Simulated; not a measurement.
**Question.** HgTe (zinc blende, space group No. 216) is relaxed with DFT-PBEsol with PAW potentials. What lattice parameters of the conventional cell result?

**Answer.** a = 6.509 Å.

**Question.** Is it a metal or does it have a gap at this level?

**Answer.** No gap at this level.

Measured, for comparison: a (Å) 6.460 [room temperature; as given in R. J. Cava, Huiwen Ji, M. K. Fuccillo et al., Journal of Materials Chemistry C (2013), arXiv:1302.1059] against 6.509. The calculation is for a static lattice.

Space group F-43m (zinc blende). The PBEsol relaxation kept the symmetry of its start. Scalar-relativistic: spin–orbit coupling is off unless named, which matters more the heavier the elements.

Potentials: the later of the program's two PAW sets.
